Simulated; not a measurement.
A calculation on 1T (CdI2-type) TiSe₂ (undistorted form, which takes a superstructure on cooling) returned lattice constant a 3.500 Å, lattice parameter c 5.949 Å, equilibrium volume per atom 21.04 Å³/atom, formation enthalpy -1.151 eV/atom.

For reference: lattice constant a 3.536 Å (measured, temperature not stated, no zero-point or thermal correction; as tabulated in Björkman (2014), arXiv:1406.2436); lattice parameter c 5.996 Å (measured, temperature not stated, zero-point anharmonic expansion removed (computed with revB86b-DF2); no thermal correction; as tabulated in Björkman (2014), arXiv:1406.2436).

Task: Which level of theory produced these numbers?
A. rVV10
B. PBE-D4
C. PBEsol
D. HSE06

Result: B, PBE-D4

The others give: PBEsol 3.472 Å, 5.963 Å, 20.74 Å³/atom, -1.145 eV/atom; rVV10 3.581 Å, 6.061 Å, 22.43 Å³/atom, -1.084 eV/atom; HSE06 3.547 Å, 6.676 Å, 24.24 Å³/atom, -1.292 eV/atom.

Unless a cell is named, each level is at its own relaxed cell (HSE06 24.24, PBE-D4 21.04, PBEsol 20.75, rVV10 22.43 Å³/atom).

Caveats: exact exchange on metals is sensitive to the k mesh and can open a false gap (HSE06); the cell comes from a level without a dispersion term, which matters for the spacing of layers, chains or molecules (PBEsol, HSE06). The program's density-functional and Hartree–Fock values are scalar-relativistic unless marked +SOC, with PAW data made under PBE.
